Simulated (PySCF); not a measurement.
**H2O (water) at PBE0/6-31G**

Aim: the vertical ionisation energy of H2O (water) at PBE0/6-31G, from 2 runs. The job is set up through a Python script.

The calculation is run with PySCF 2.14.0.

8 further runs of the same task are left out: 8 set aside as unsound or not needed.

**The experiment to reproduce.**

From NIST CCCBDB, for the gas: dipole moment 1.85 D.

The results are compared with them further down.

**1. The structure to begin with**

H2O: 3 atoms, total charge 0, spin state singlet. As SMILES, `O`. Geometry: relaxed at PBE0-D4/def2-TZVP.

Bond lengths: O1–H2 0.960 Å, O1–H3 0.960 Å. Angles: H2–O1–H3 105.1°.

**2. The energy at PBE0/6-31G**

The input, calc.py:

```python
from pyscf import gto, dft

mol = gto.M(
    atom='''
O   -0.302700   0.200200  -0.140600
H    0.466500   0.548400   0.315300
H   -0.163800  -0.748600  -0.174700
''',
    charge=0,
    verbose=3,
    basis='6-31g',
    max_memory=1860,
)

mf = dft.RKS(mol, xc='pbe0')
mf.grids.level = 5
mf.conv_tol = 1e-10
mf.kernel()
if not mf.converged:
    mf = mf.newton().run(mf.mo_coeff, mf.mo_occ)

e_tot = mf.e_tot
print('E = %.10f Eh' % e_tot)
```

On the command line:

```console
OMP_NUM_THREADS=1 python calc.py
```

Standard output:

```text
converged SCF energy = -76.3012777526765
E = -76.3012777527 Eh
```

Run time: 1.1 s. Hardware: 1 thread of Intel Xeon Platinum 8375C at 2.90GHz (Ice Lake), shared host; peak memory 0.15 GiB.

**3. The doublet cation at the same level**

The input, input.py:

```python
from pyscf import gto, dft

mol = gto.Mole()
mol.atom = '''
O   -0.302700   0.200200  -0.140600
H    0.466500   0.548400   0.315300
H   -0.163800  -0.748600  -0.174700
'''
mol.verbose = 3
mol.basis = '6-31g'
mol.max_memory = 1860
mol.spin = 1
mol.charge = 1
mol.build()

mf = dft.UKS(mol)
mf.xc = 'pbe0'
mf.grids.level = 5
mf.conv_tol = 1e-10
mf.kernel()
if not mf.converged:
    mf = mf.newton().run(mf.mo_coeff, mf.mo_occ)

e_final = mf.e_tot
print('E(%s) = %.9f' % ('PBE0', e_final))
```

On the command line:

```console
OMP_NUM_THREADS=1 python input.py
```

Standard output:

```text
converged SCF energy = -75.8483641081254  <S^2> = 0.7518322  2S+1 = 2.0018314
E(PBE0) = -75.848364108
```

Wall time 1.6 s (1 thread of Intel Xeon Platinum 8375C at 2.90GHz (Ice Lake), shared host); peak memory 0.16 GiB.

**4. Results**

Level: PBE0/6-31G.

| quantity | value |
| --- | --- |
| singlet H2O: total energy | -76.30128 Eh |
| singlet H2O: dipole moment | 2.50 D |
| singlet H2O: HOMO energy | -8.31 eV |
| singlet H2O: LUMO energy | 2.03 eV |
| singlet H2O: HOMO–LUMO gap | 10.34 eV |
| doublet cation: total energy | -75.84836 Eh |
| doublet cation: HOMO energy (highest over α and β) | -22.84 eV |
| doublet cation: LUMO energy (lowest over α and β) | -16.19 eV |
| doublet cation: ⟨S²⟩ | 0.752 |
| vertical ionisation energy (to the doublet cation) | 12.324 eV |

In words: Removing an electron at fixed nuclei costs 12.32 eV (1189 kJ/mol). The negative HOMO energy of the first species, 8.31 eV, lies 4.02 eV below that difference. Mulliken charges (singlet H2O) run from -0.74 on O1 to +0.37 on H2; they depend strongly on the basis. At PBE0/6-31G: Experiment gives 1.85 D for the dipole moment (NIST CCCBDB), so the computed value is 0.65 D (35 %) too high. Mulliken charges (doublet cation) run from -0.06 on O1 to +0.53 on H2; they depend strongly on the basis.
